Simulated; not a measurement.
# CCl (doublet): PBE, BLYP, r2SCAN, B97M-V, PBE0, B3LYP, wB97M-V, B2PLYP over vertical spin and charge gaps, def2-QZVPP, part 2 of 3

Gaussian basis; def2-QZVPP, all electrons in the functionals, frozen cores in the correlation of double hybrids and RPA. Earlier steps stand in the parts before.

### Step 14. B97M-V, charge 0, doublet

in.yaml

```yaml
crystal:
  periodic: [false, false, false]
  atoms:
    - {symbol: C, position_ang: [0.000000, 0.000000, 0.000000]}
    - {symbol: Cl, position_ang: [0.000000, 0.000000, 1.644800]}
basis:
  gaussian: {orbitals: "def2-QZVPP.json"}
magnetization: {spin_polarized: true, initial_magnetization: 1}
hamiltonian: {xc: {name: B97M-V}}
```

Run with:

```bash
$ dft run in.yaml --threads 1 --pin off --events-out ev --progress --plain --max-ram 2393MiB
```

Standard output (excerpt; [...] marks lines left out):

```text
Functional definition: B97M-V
  name "B97M-V"
  cite "Mardirossian & Head-Gordon, J. Chem. Phys. 142, 074111 (2015) doi:10.1063/1.4907719"
  cite "Becke, J. Chem. Phys. 107, 8554 (1997) doi:10.1063/1.475007"
  cite "Vydrov & Van Voorhis, J. Chem. Phys. 133, 244103 (2010) doi:10.1063/1.3521275"
  # Of w^i u^j: cxij and so on, Table III.
[...]
  gx(w, u) = cx00 + cx01*u + cx02*u^2 + (cx10 + cx11*u)*w
[...]
  gos(w, u) = cos00 + cos01*u + cos03*u^3 + cos10*w + cos32*w^3*u^2
[...]
      + integral(e_c_pw_mod_opposite_spin*gos(b97_w_opposite, b97_u_opposite)) + vv10(b, c)
497 factors; their error is unknown
[...]
mean field -13552.93653774 eV, -498.0612312514 hartree, gradient 8.6e-5 eV, S^2 0.755311; 1 other end points of the search recorded, 0 dependent functions left out
reference -13552.93658181 eV, -498.0612328711 hartree; 12, 11 occupied and 115, 116 virtual orbitals, 497 factors
Total energy: -13552.93658181 eV, -498.0612328711 hartree
```

Run time: 4.5 s. Hardware: 1 thread of AMD EPYC 9B14, shared host.

From the report: ⟨S²⟩ of the determinant 0.755 (pure doublet: 0.75).

### Step 15. B97M-V, charge 0, quartet

in.yaml: that of step 14 with these lines changed.

```diff
@@ -7,3 +7,3 @@
   gaussian: {orbitals: "def2-QZVPP.json"}
-magnetization: {spin_polarized: true, initial_magnetization: 1}
+magnetization: {spin_polarized: true, initial_magnetization: 3}
 hamiltonian: {xc: {name: B97M-V}}
```

Same command.

Standard output (excerpt; [...] marks lines left out):

```text
Functional definition: B97M-V
  name "B97M-V"
  cite "Mardirossian & Head-Gordon, J. Chem. Phys. 142, 074111 (2015) doi:10.1063/1.4907719"
  cite "Becke, J. Chem. Phys. 107, 8554 (1997) doi:10.1063/1.475007"
  cite "Vydrov & Van Voorhis, J. Chem. Phys. 133, 244103 (2010) doi:10.1063/1.3521275"
  # Of w^i u^j: cxij and so on, Table III.
[...]
  gx(w, u) = cx00 + cx01*u + cx02*u^2 + (cx10 + cx11*u)*w
[...]
  gos(w, u) = cos00 + cos01*u + cos03*u^3 + cos10*w + cos32*w^3*u^2
[...]
      + integral(e_c_pw_mod_opposite_spin*gos(b97_w_opposite, b97_u_opposite)) + vv10(b, c)
497 factors; their error is unknown
[...]
mean field -13550.49070645 eV, -497.9713486094 hartree, gradient 9.3e-6 eV, S^2 3.756913; 0 other end points of the search recorded, 0 dependent functions left out
reference -13550.49075270 eV, -497.9713503091 hartree; 13, 10 occupied and 114, 117 virtual orbitals, 497 factors
Total energy: -13550.49075270 eV, -497.9713503091 hartree
```

It took 3.4 s on 1 thread of AMD EPYC 9B14, shared host.

From the report: ⟨S²⟩ of the determinant 3.757 (pure quartet: 3.75).

From charge 0, doublet: +56.4 kcal/mol.

### Step 16. B97M-V, charge 1, singlet

in.yaml: that of step 15 with these lines changed.

```diff
@@ -7,3 +7,4 @@
   gaussian: {orbitals: "def2-QZVPP.json"}
-magnetization: {spin_polarized: true, initial_magnetization: 3}
+total_charge: 1
+magnetization: {spin_polarized: true, initial_magnetization: 0}
 hamiltonian: {xc: {name: B97M-V}}
```

Launched as before.

Standard output (excerpt; [...] marks lines left out):

```text
Functional definition: B97M-V
  name "B97M-V"
  cite "Mardirossian & Head-Gordon, J. Chem. Phys. 142, 074111 (2015) doi:10.1063/1.4907719"
  cite "Becke, J. Chem. Phys. 107, 8554 (1997) doi:10.1063/1.475007"
  cite "Vydrov & Van Voorhis, J. Chem. Phys. 133, 244103 (2010) doi:10.1063/1.3521275"
  # Of w^i u^j: cxij and so on, Table III.
[...]
  gx(w, u) = cx00 + cx01*u + cx02*u^2 + (cx10 + cx11*u)*w
[...]
  gos(w, u) = cos00 + cos01*u + cos03*u^3 + cos10*w + cos32*w^3*u^2
[...]
      + integral(e_c_pw_mod_opposite_spin*gos(b97_w_opposite, b97_u_opposite)) + vv10(b, c)
497 factors; their error is unknown
[...]
mean field -13543.80888124 eV, -497.7257960623 hartree, gradient 1.3e-5 eV, S^2 0.000000; 0 other end points of the search recorded, 0 dependent functions left out
reference -13543.80892240 eV, -497.7257975750 hartree; 11, 11 occupied and 116, 116 virtual orbitals, 497 factors
Total energy: -13543.80892240 eV, -497.7257975750 hartree
```

Wall time 3.2 s (1 thread of AMD EPYC 9B14, shared host).

From the report: ⟨S²⟩ of the determinant 0.000 (pure singlet: 0.00).

From charge 0, doublet: +210.5 kcal/mol.

### Step 17. B97M-V, charge 1, triplet

in.yaml: that of step 16 with these lines changed.

```diff
@@ -8,3 +8,3 @@
 total_charge: 1
-magnetization: {spin_polarized: true, initial_magnetization: 0}
+magnetization: {spin_polarized: true, initial_magnetization: 2}
 hamiltonian: {xc: {name: B97M-V}}
```

Same command.

Standard output (excerpt; [...] marks lines left out):

```text
Functional definition: B97M-V
  name "B97M-V"
  cite "Mardirossian & Head-Gordon, J. Chem. Phys. 142, 074111 (2015) doi:10.1063/1.4907719"
  cite "Becke, J. Chem. Phys. 107, 8554 (1997) doi:10.1063/1.475007"
  cite "Vydrov & Van Voorhis, J. Chem. Phys. 133, 244103 (2010) doi:10.1063/1.3521275"
  # Of w^i u^j: cxij and so on, Table III.
[...]
  gx(w, u) = cx00 + cx01*u + cx02*u^2 + (cx10 + cx11*u)*w
[...]
  gos(w, u) = cos00 + cos01*u + cos03*u^3 + cos10*w + cos32*w^3*u^2
[...]
      + integral(e_c_pw_mod_opposite_spin*gos(b97_w_opposite, b97_u_opposite)) + vv10(b, c)
497 factors; their error is unknown
[...]
mean field -13540.79575761 eV, -497.6150658111 hartree, gradient 1.6e-5 eV, S^2 2.033371; 1 other end points of the search recorded, 0 dependent functions left out
reference -13540.79580493 eV, -497.6150675501 hartree; 12, 10 occupied and 115, 117 virtual orbitals, 497 factors
Total energy: -13540.79580493 eV, -497.6150675501 hartree
```

It took 4.3 s on 1 thread of AMD EPYC 9B14, shared host.

From the report: ⟨S²⟩ of the determinant 2.033 (pure triplet: 2.00).

From charge 0, doublet: +280.0 kcal/mol.

### Step 18. PBE0, charge 0, doublet

in.yaml

```yaml
crystal:
  periodic: [false, false, false]
  atoms:
    - {symbol: C, position_ang: [0.000000, 0.000000, 0.000000]}
    - {symbol: Cl, position_ang: [0.000000, 0.000000, 1.644800]}
basis:
  gaussian: {orbitals: "def2-QZVPP.json"}
magnetization: {spin_polarized: true, initial_magnetization: 1}
hamiltonian: {xc: {name: PBE0}}
output: {orbitals: {seedname: orbitals}}
```

Same command.

Standard output (excerpt; [...] marks lines left out):

```text
Functional definition: PBE0
  name "PBE0"
  cite "Adamo & Barone, J. Chem. Phys. 110, 6158 (1999) doi:10.1063/1.478522"
  cite "Perdew, Burke & Ernzerhof, Phys. Rev. Lett. 77, 3865 (1996) doi:10.1103/PhysRevLett.77.3865"
  parent pbe
[...]
533 factors; their error is unknown
[...]
mean field -13550.71898917 eV, -497.9797378447 hartree, gradient 2.4e-5 eV, S^2 0.755684; 1 other end points of the search recorded, 0 dependent functions left out
reference -13550.71901235 eV, -497.9797386967 hartree; 12, 11 occupied and 115, 116 virtual orbitals, 533 factors
Total energy: -13550.71901235 eV, -497.9797386967 hartree
```

Wall time 1.6 s (1 thread of AMD EPYC 9B14, shared host).

From the report: ⟨S²⟩ of the determinant 0.756 (pure doublet: 0.75).

### Step 19. PBE0, charge 0, quartet

in.yaml: that of step 18 with these lines changed.

```diff
@@ -7,3 +7,3 @@
   gaussian: {orbitals: "def2-QZVPP.json"}
-magnetization: {spin_polarized: true, initial_magnetization: 1}
+magnetization: {spin_polarized: true, initial_magnetization: 3}
 hamiltonian: {xc: {name: PBE0}}
```

Same command.

Standard output (excerpt; [...] marks lines left out):

```text
Functional definition: PBE0
  name "PBE0"
  cite "Adamo & Barone, J. Chem. Phys. 110, 6158 (1999) doi:10.1063/1.478522"
  cite "Perdew, Burke & Ernzerhof, Phys. Rev. Lett. 77, 3865 (1996) doi:10.1103/PhysRevLett.77.3865"
  parent pbe
[...]
533 factors; their error is unknown
[...]
mean field -13548.49138716 eV, -497.8978749808 hartree, gradient 5.2e-5 eV, S^2 3.756609; 0 other end points of the search recorded, 0 dependent functions left out
reference -13548.49141143 eV, -497.8978758728 hartree; 13, 10 occupied and 114, 117 virtual orbitals, 533 factors
Total energy: -13548.49141143 eV, -497.8978758728 hartree
```

Wall time 1.3 s (1 thread of AMD EPYC 9B14, shared host).

From the report: ⟨S²⟩ of the determinant 3.757 (pure quartet: 3.75).

From charge 0, doublet: +51.4 kcal/mol.

### Step 20. PBE0, charge 1, singlet

in.yaml: that of step 19 with these lines changed.

```diff
@@ -7,3 +7,4 @@
   gaussian: {orbitals: "def2-QZVPP.json"}
-magnetization: {spin_polarized: true, initial_magnetization: 3}
+total_charge: 1
+magnetization: {spin_polarized: true, initial_magnetization: 0}
 hamiltonian: {xc: {name: PBE0}}
```

Launched as before.

Standard output (excerpt; [...] marks lines left out):

```text
Functional definition: PBE0
  name "PBE0"
  cite "Adamo & Barone, J. Chem. Phys. 110, 6158 (1999) doi:10.1063/1.478522"
  cite "Perdew, Burke & Ernzerhof, Phys. Rev. Lett. 77, 3865 (1996) doi:10.1103/PhysRevLett.77.3865"
  parent pbe
[...]
533 factors; their error is unknown
[...]
mean field -13541.42870697 eV, -497.6383262709 hartree, gradient 1.3e-5 eV, S^2 0.000000; 1 other end points of the search recorded, 0 dependent functions left out
reference -13541.42872761 eV, -497.6383270297 hartree; 11, 11 occupied and 116, 116 virtual orbitals, 533 factors
Total energy: -13541.42872761 eV, -497.6383270297 hartree
```

Run time: 1.6 s. Hardware: 1 thread of AMD EPYC 9B14, shared host.

From the report: ⟨S²⟩ of the determinant 0.000 (pure singlet: 0.00).

From charge 0, doublet: +214.2 kcal/mol.

### Step 21. PBE0, charge 1, triplet

in.yaml: that of step 20 with these lines changed.

```diff
@@ -8,3 +8,3 @@
 total_charge: 1
-magnetization: {spin_polarized: true, initial_magnetization: 0}
+magnetization: {spin_polarized: true, initial_magnetization: 2}
 hamiltonian: {xc: {name: PBE0}}
```

The command is unchanged.

Standard output (excerpt; [...] marks lines left out):

```text
Functional definition: PBE0
  name "PBE0"
  cite "Adamo & Barone, J. Chem. Phys. 110, 6158 (1999) doi:10.1063/1.478522"
  cite "Perdew, Burke & Ernzerhof, Phys. Rev. Lett. 77, 3865 (1996) doi:10.1103/PhysRevLett.77.3865"
  parent pbe
[...]
533 factors; their error is unknown
[...]
mean field -13538.69074857 eV, -497.5377081559 hartree, gradient 1.9e-5 eV, S^2 2.030935; 0 other end points of the search recorded, 0 dependent functions left out
reference -13538.69077333 eV, -497.5377090656 hartree; 12, 10 occupied and 115, 117 virtual orbitals, 533 factors
Total energy: -13538.69077333 eV, -497.5377090656 hartree
```

Wall time 1.5 s (1 thread of AMD EPYC 9B14, shared host).

From the report: ⟨S²⟩ of the determinant 2.031 (pure triplet: 2.00).

From charge 0, doublet: +277.4 kcal/mol.

### Step 22. B3LYP, charge 0, doublet

in.yaml

```yaml
crystal:
  periodic: [false, false, false]
  atoms:
    - {symbol: C, position_ang: [0.000000, 0.000000, 0.000000]}
    - {symbol: Cl, position_ang: [0.000000, 0.000000, 1.644800]}
basis:
  gaussian: {orbitals: "def2-QZVPP.json"}
magnetization: {spin_polarized: true, initial_magnetization: 1}
hamiltonian: {xc: {name: B3LYP}}
```

The command is unchanged.

Standard output (excerpt; [...] marks lines left out):

```text
Functional definition: B3LYP
  name "B3LYP"
  cite "Stephens, Devlin, Chabalowski & Frisch, J. Phys. Chem. 98, 11623 (1994) doi:10.1021/j100096a001"
  cite "Becke, Phys. Rev. A 38, 3098 (1988) doi:10.1103/PhysRevA.38.3098"
  cite "Lee, Yang & Parr, Phys. Rev. B 37, 785 (1988) doi:10.1103/PhysRevB.37.785"
  cite "Vosko, Wilk & Nusair, Can. J. Phys. 58, 1200 (1980) doi:10.1139/p80-159"
[...]
520 factors; their error is unknown
[...]
mean field -13556.66908612 eV, -498.1983998747 hartree, gradient 2.0e-5 eV, S^2 0.754741; 0 other end points of the search recorded, 0 dependent functions left out
reference -13556.66926977 eV, -498.1984066235 hartree; 12, 11 occupied and 115, 116 virtual orbitals, 520 factors
Total energy: -13556.66926977 eV, -498.1984066235 hartree
```

Run time: 1.6 s. Hardware: 1 thread of AMD EPYC 9B14, shared host.

From the report: ⟨S²⟩ of the determinant 0.755 (pure doublet: 0.75).

### Step 23. B3LYP, charge 0, quartet

in.yaml: that of step 22 with these lines changed.

```diff
@@ -7,3 +7,3 @@
   gaussian: {orbitals: "def2-QZVPP.json"}
-magnetization: {spin_polarized: true, initial_magnetization: 1}
+magnetization: {spin_polarized: true, initial_magnetization: 3}
 hamiltonian: {xc: {name: B3LYP}}
```

Launched as before.

Standard output (excerpt; [...] marks lines left out):

```text
Functional definition: B3LYP
  name "B3LYP"
  cite "Stephens, Devlin, Chabalowski & Frisch, J. Phys. Chem. 98, 11623 (1994) doi:10.1021/j100096a001"
  cite "Becke, Phys. Rev. A 38, 3098 (1988) doi:10.1103/PhysRevA.38.3098"
  cite "Lee, Yang & Parr, Phys. Rev. B 37, 785 (1988) doi:10.1103/PhysRevB.37.785"
  cite "Vosko, Wilk & Nusair, Can. J. Phys. 58, 1200 (1980) doi:10.1139/p80-159"
[...]
520 factors; their error is unknown
[...]
mean field -13554.12974547 eV, -498.1050808270 hartree, gradient 5.6e-5 eV, S^2 3.756036; 0 other end points of the search recorded, 0 dependent functions left out
reference -13554.12992632 eV, -498.1050874730 hartree; 13, 10 occupied and 114, 117 virtual orbitals, 520 factors
Total energy: -13554.12992632 eV, -498.1050874730 hartree
```

It took 1.4 s on 1 thread of AMD EPYC 9B14, shared host.

From the report: ⟨S²⟩ of the determinant 3.756 (pure quartet: 3.75).

From charge 0, doublet: +58.6 kcal/mol.

### Step 24. B3LYP, charge 1, singlet

in.yaml: that of step 23 with these lines changed.

```diff
@@ -7,3 +7,4 @@
   gaussian: {orbitals: "def2-QZVPP.json"}
-magnetization: {spin_polarized: true, initial_magnetization: 3}
+total_charge: 1
+magnetization: {spin_polarized: true, initial_magnetization: 0}
 hamiltonian: {xc: {name: B3LYP}}
```

The command is unchanged.

Standard output (excerpt; [...] marks lines left out):

```text
Functional definition: B3LYP
  name "B3LYP"
  cite "Stephens, Devlin, Chabalowski & Frisch, J. Phys. Chem. 98, 11623 (1994) doi:10.1021/j100096a001"
  cite "Becke, Phys. Rev. A 38, 3098 (1988) doi:10.1103/PhysRevA.38.3098"
  cite "Lee, Yang & Parr, Phys. Rev. B 37, 785 (1988) doi:10.1103/PhysRevB.37.785"
  cite "Vosko, Wilk & Nusair, Can. J. Phys. 58, 1200 (1980) doi:10.1139/p80-159"
[...]
520 factors; their error is unknown
[...]
mean field -13547.38704547 eV, -497.8572911724 hartree, gradient 8.3e-6 eV, S^2 0.000000; 1 other end points of the search recorded, 0 dependent functions left out
reference -13547.38721641 eV, -497.8572974543 hartree; 11, 11 occupied and 116, 116 virtual orbitals, 520 factors
Total energy: -13547.38721641 eV, -497.8572974543 hartree
```

Run time: 1.5 s. Hardware: 1 thread of AMD EPYC 9B14, shared host.

From the report: ⟨S²⟩ of the determinant 0.000 (pure singlet: 0.00).

From charge 0, doublet: +214.0 kcal/mol.

### Step 25. B3LYP, charge 1, triplet

in.yaml: that of step 24 with these lines changed.

```diff
@@ -8,3 +8,3 @@
 total_charge: 1
-magnetization: {spin_polarized: true, initial_magnetization: 0}
+magnetization: {spin_polarized: true, initial_magnetization: 2}
 hamiltonian: {xc: {name: B3LYP}}
```

Launched as before.

Standard output (excerpt; [...] marks lines left out):

```text
Functional definition: B3LYP
  name "B3LYP"
  cite "Stephens, Devlin, Chabalowski & Frisch, J. Phys. Chem. 98, 11623 (1994) doi:10.1021/j100096a001"
  cite "Becke, Phys. Rev. A 38, 3098 (1988) doi:10.1103/PhysRevA.38.3098"
  cite "Lee, Yang & Parr, Phys. Rev. B 37, 785 (1988) doi:10.1103/PhysRevB.37.785"
  cite "Vosko, Wilk & Nusair, Can. J. Phys. 58, 1200 (1980) doi:10.1139/p80-159"
[...]
520 factors; their error is unknown
[...]
mean field -13544.47792013 eV, -497.7503827880 hartree, gradient 2.6e-5 eV, S^2 2.018429; 0 other end points of the search recorded, 0 dependent functions left out
reference -13544.47810073 eV, -497.7503894246 hartree; 12, 10 occupied and 115, 117 virtual orbitals, 520 factors
Total energy: -13544.47810073 eV, -497.7503894246 hartree
```

Run time: 1.5 s. Hardware: 1 thread of AMD EPYC 9B14, shared host.

From the report: ⟨S²⟩ of the determinant 2.018 (pure triplet: 2.00).

From charge 0, doublet: +281.1 kcal/mol.

[end of part 2 of 3]
